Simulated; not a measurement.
According to r²SCAN in a plane-wave PAW code, BaTiO$_{3}$ in the cubic perovskite structure (Pm-3m) relaxes to a = 3.994 Å. Ba has 12 nearest neighbours from 2.82 Å (cuboctahedral); Ti has 6 nearest neighbours from 2.00 Å (octahedral). Against the elements it lies at -3.37 eV/atom, with no fitted shifts.

It is gapped at this level: 2.17 eV (indirect). The valence maximum lies at R and the conduction minimum at Γ. The screened hybrid HSE06 puts the gap at 3.21 eV. Gap from r²SCAN with spin–orbit coupling: 2.16 eV.

An equation-of-state fit gives a bulk modulus of 181 GPa. Bader charges are Ba +1.57, Ti +2.32, O -1.30 e.

Measured, for comparison: gap (eV) 3.20 [temperature not stated; as given in Yu-ichiro Matsushita, Kazuma Nakamura, Atsushi Oshiyama, Physical Review B (2011), arXiv:1104.2769] against 2.17 (2.16 with spin–orbit coupling); HSE06 3.21; a (Å) 4.001 [high temperature; as given in Yubo Zhang, Jianwei Sun, John P. Perdew et al., Physical review. B. (2017), arXiv:1702.04817] against 3.994; B₀ (GPa) 162 [temperature not stated; as given in Yu-ichiro Matsushita, Kazuma Nakamura, Atsushi Oshiyama, Physical Review B (2011), arXiv:1104.2769] against 181. The calculation is for a static lattice.

This is a known high-temperature phase of the composition, computed here at zero pressure and temperature. Symmetry was held in the r²SCAN relaxation; its stability against distortions is not shown here. The run is not spin-polarised. The references are the lowest solids computed at this level, not always the standard phases (solids in place of the gases). Spin–orbit coupling is left out wherever it is not named.

Potentials: the later of the program's two PAW sets.
